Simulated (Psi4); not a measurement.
# HSE06/cc-pVDZ run of C3H6 (propene)

What is the vertical singlet–triplet gap of C3H6 (propene) at HSE06/cc-pVDZ? 

Program for the calculation: Psi4 1.11.

2 further runs of the same task are left out: 2 set aside as unsound or not needed.

**Experimental background.**

From NIST CCCBDB, for the gas: dipole moment 0.36 D.

The results are compared with them further down.

## Step 1: The structure to begin with

C3H6 has 9 atoms, charge 0, and is taken as a singlet. SMILES: `C=CC`. The coordinates come from a PBE0-D4/def2-TZVP relaxation.

Bond lengths: C1–C2 1.325 Å, C2–C3 1.490 Å, C1–H4 1.086 Å, C1–H5 1.084 Å, C2–H6 1.088 Å, C3–H7 1.095 Å, C3–H8 1.095 Å, C3–H9 1.092 Å. Some angles: C1–C2–C3 125.1°, C1–C2–H6 118.7°, C3–C2–H6 116.2°, C2–C1–H4 121.4°, C2–C1–H5 121.6°, C2–C3–H7 111.0°, C2–C3–H8 111.0°, C2–C3–H9 111.5°, H4–C1–H5 117.0°, H7–C3–H8 106.6°.

## Step 2: Energy and forces at HSE06/cc-pVDZ

The input, job.in:

```
memory 1.6 GB

molecule molecule1 {
  0 1
  C     -1.129400     0.554100    -0.580200
  C      0.157600     0.266300    -0.447400
  C      0.744900    -0.543600     0.656400
  H     -1.864800     0.202700     0.137400
  H     -1.495500     1.149800    -1.408200
  H      0.857000     0.641500    -1.192300
  H      1.261600    -1.425300     0.264300
  H      1.490400     0.033400     1.212800
  H     -0.021900    -0.879100     1.357300
  symmetry c1
  no_reorient
  no_com
}

set {
  reference            rks
  puream               true
  e_convergence        1e-09
  d_convergence        1e-08
  scf_type             pk
  dft_radial_points    99
  dft_spherical_points 590
}

e, wfn = gradient("hse06/cc-pVDZ", return_wfn=True)
oeprop(wfn, "WIBERG_LOWDIN_INDICES", "DIPOLE", "LOWDIN_CHARGES")
```

Launch:

```console
$ psi4 -n 1 job.in job.out
```

job.out:

```text
[...]
  Running in c1 symmetry.
[...]
  Nuclear repulsion =   70.998120861376321
[...]
  Multiplicity = 1
[...]
  Nalpha       = 12
  Nbeta        = 12
[...]
    Number of basis functions: 72
[...]
   @RKS iter   1:  -117.47228176108641   -2.61222e-01   9.88491e-03 DIIS/ADIIS
[...]
   @RKS iter  11:  -117.76772000457645   -3.84688e-11   1.03132e-09 DIIS
[...]
    Orbital Energies [Eh]
    ---------------------
    Doubly Occupied:
       1A    -10.219751     2A    -10.212851     3A    -10.205366
       4A     -0.794269     5A     -0.688657     6A     -0.551321
       7A     -0.462971     8A     -0.416116     9A     -0.407682
      10A     -0.364518    11A     -0.337788    12A     -0.251039
[...]
  @RKS Final Energy:  -117.76772000457645
   => Energetics <=
    Nuclear Repulsion Energy =             70.9981208613763215
    One-Electron Energy =                -297.3724025514106302
    Two-Electron Energy =                 122.9148573465764969
    DFT Exchange-Correlation Energy =     -14.3082956611186365
    Empirical Dispersion Energy =           0.0000000000000000
    VV10 Nonlocal Energy =                  0.0000000000000000
    Total Energy =                       -117.7677200045764465
[...]
  -Total Gradient:
     Atom            X                  Y                   Z
    ------   -----------------  -----------------  -----------------
       1        0.003808412006    -0.001004330566     0.000618268854
       2       -0.004589667420     0.002844582779    -0.003275043488
       3        0.001434669986    -0.002093407347     0.002779176735
       4        0.004156693164     0.002026512844    -0.004096103421
       5        0.002084616876    -0.003442429558     0.004778887171
       6       -0.003993755389    -0.002066996004     0.004163699944
       7       -0.002794332989     0.004556297285     0.001781449289
       8       -0.003903885545    -0.002703402414    -0.002939686434
       9        0.003797930462     0.001883634751    -0.003811486985
[...]
 Multipole Moments:
 ------------------------------------------------------------------------------------
     Multipole            Electronic (a.u.)      Nuclear  (a.u.)        Total (a.u.)
 ------------------------------------------------------------------------------------
 L = 1.  Multiply by 2.5417464519 to convert [e a0] to [Debye]
 Dipole X            :          2.2838857           -2.1440833            0.1398024
 Dipole Y            :         -2.6755239            2.6150030           -0.0605209
 Dipole Z            :          3.5665781           -3.5071427            0.0594354
 Magnitude           :                                                    0.1635239
[...]
```

It took 59 s on 1 thread of Intel Xeon Platinum 8375C at 2.90GHz (Ice Lake), shared host; peak memory 0.84 GiB.

## Step 3: The triplet, same level

The input, job.py:

```python
import psi4

psi4.set_memory(1600000000)
psi4.set_num_threads(1)
psi4.set_output_file('c3h6.out', False)

geom = psi4.geometry("""
0 3
C     -1.129400     0.554100    -0.580200
C      0.157600     0.266300    -0.447400
C      0.744900    -0.543600     0.656400
H     -1.864800     0.202700     0.137400
H     -1.495500     1.149800    -1.408200
H      0.857000     0.641500    -1.192300
H      1.261600    -1.425300     0.264300
H      1.490400     0.033400     1.212800
H     -0.021900    -0.879100     1.357300
symmetry c1
no_reorient
no_com
""")

psi4.set_options({
    'basis': 'cc-pVDZ',
    'reference': 'uks',
    'puream': True,
    'e_convergence': 1e-09,
    'd_convergence': 1e-08,
    'scf_type': 'pk',
    'dft_radial_points': 99,
    'dft_spherical_points': 590,
    'maxiter': 100,
})

e_tot = psi4.gradient("HSE06")
print('gradient / Eh bohr^-1')
print(e_tot.np.round(6))
```

Launch:

```console
$ python job.py
```

c3h6.out (excerpt; [...] marks lines left out):

```text
[...]
  Running in c1 symmetry.
[...]
  Nuclear repulsion =   70.998120861376321
[...]
  Multiplicity = 3
[...]
  Nalpha       = 13
  Nbeta        = 11
[...]
    Number of basis functions: 72
[...]
   @UKS iter   1:  -117.31432359084535   -1.03264e-01   9.70710e-03 ADIIS/DIIS
[...]
   @UKS iter  13:  -117.60644012466821   -1.13118e-11   4.08120e-09 DIIS
[...]
   @S^2 Observed:                2.008026538E+00
[...]
  @UKS Final Energy:  -117.60644012466821
   => Energetics <=
    Nuclear Repulsion Energy =             70.9981208613763215
    One-Electron Energy =                -297.1297692211716708
    Two-Electron Energy =                 122.8793665847074408
    DFT Exchange-Correlation Energy =     -14.3541583495803078
    Empirical Dispersion Energy =           0.0000000000000000
    VV10 Nonlocal Energy =                  0.0000000000000000
    Total Energy =                       -117.6064401246682110
[...]
 Multipole Moments:
 ------------------------------------------------------------------------------------
     Multipole            Electronic (a.u.)      Nuclear  (a.u.)        Total (a.u.)
 ------------------------------------------------------------------------------------
 L = 1.  Multiply by 2.5417464519 to convert [e a0] to [Debye]
 Dipole X            :          2.2401203           -2.1440833            0.0960371
 Dipole Y            :         -2.6624341            2.6150030           -0.0474311
 Dipole Z            :          3.5569911           -3.5071427            0.0498483
 Magnitude           :                                                    0.1181427
[...]
  -Total Gradient:
     Atom            X                  Y                   Z
    ------   -----------------  -----------------  -----------------
       1        0.196239261718    -0.041726971176     0.016942727643
       2       -0.202727624511     0.045872688181    -0.021751796492
       3        0.010354757914    -0.009792948262     0.012494969924
       4        0.005033464634     0.000251810977    -0.001617989438
       5        0.004203121562    -0.002281532006     0.002513257835
       6       -0.004555750069    -0.000319447284     0.001570629343
       7       -0.005352621601     0.007995349850     0.000631299491
       8       -0.006955146889    -0.002430842982    -0.006136883251
       9        0.003762040235     0.002431865103    -0.004646453849
[...]
```

On the terminal:

```text
gradient / Eh bohr^-1
[[ 0.196239 -0.041727  0.016943]
 [-0.202728  0.045873 -0.021752]
 [ 0.010355 -0.009793  0.012495]
 [ 0.005033  0.000252 -0.001618]
 [ 0.004203 -0.002282  0.002513]
 [-0.004556 -0.000319  0.001571]
 [-0.005353  0.007995  0.000631]
 [-0.006955 -0.002431 -0.006137]
 [ 0.003762  0.002432 -0.004646]]
```

Wall time 91 s (1 thread of Intel Xeon Platinum 8375C at 2.90GHz (Ice Lake), shared host); peak memory 0.84 GiB.

## Step 4: Results

Level: HSE06/cc-pVDZ.

| quantity | value |
| --- | --- |
| singlet: total energy | -117.76772 Eh |
| singlet: dipole moment | 0.42 D |
| singlet: HOMO energy | -6.83 eV |
| singlet: LUMO energy | 0.39 eV |
| singlet: HOMO–LUMO gap | 7.22 eV |
| singlet: largest force on an atom | 0.325 eV/Å |
| triplet: total energy | -117.60644 Eh |
| triplet: dipole moment | 0.30 D |
| triplet: HOMO energy (highest over α and β) | -2.44 eV |
| triplet: ⟨S²⟩ | 2.008 |
| triplet: largest force on an atom | 10.747 eV/Å |
| vertical energy of the triplet above the singlet | 4.389 eV |

**Reading.** At this shape the triplet lies 4.39 eV (423 kJ/mol) above the singlet. The largest force (singlet) is 0.32 eV/Å: the shape isn't a stationary point for this species at this level. At HSE06/cc-pVDZ: The measured dipole moment is 0.36 D (NIST CCCBDB); the computed value is 0.06 D (15 %) too high.
